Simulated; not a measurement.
According to the unnamed program at the r²SCAN level (PAW), SnO$_{2}$ in the rutile structure (P4_2/mnm) relaxes to a = 4.758 Å, c = 3.200 Å. Sn has 6 nearest neighbours from 2.06 Å (octahedral); O has 3 nearest neighbours from 2.06 Å (trigonal planar). Its formation energy from the elements is -1.84 eV/atom, with no fitted shifts.

It is gapped at this level: 1.79 eV (direct). The valence maximum lies at Γ and the conduction minimum at Γ.

Measured, for comparison: a (Å) 4.737 [room temperature; as given in Zenji Hiroi, Progress in Solid State Chemistry (2015), arXiv:1503.02262] against 4.758; c (Å) 3.186 [room temperature; as given in Zenji Hiroi, Progress in Solid State Chemistry (2015), arXiv:1503.02262] against 3.200. The calculation is for a static lattice.

Symmetry was held in the r²SCAN relaxation. The references are the lowest solids computed at this level, not always the standard phases (solids in place of the gases). Spin–orbit coupling is left out wherever it is not named.

Potentials: the earlier of the program's two PAW sets. The files were generated under PBE; for other functionals the program regenerates the frozen cores, and for LDA and PBEsol the local potential too.
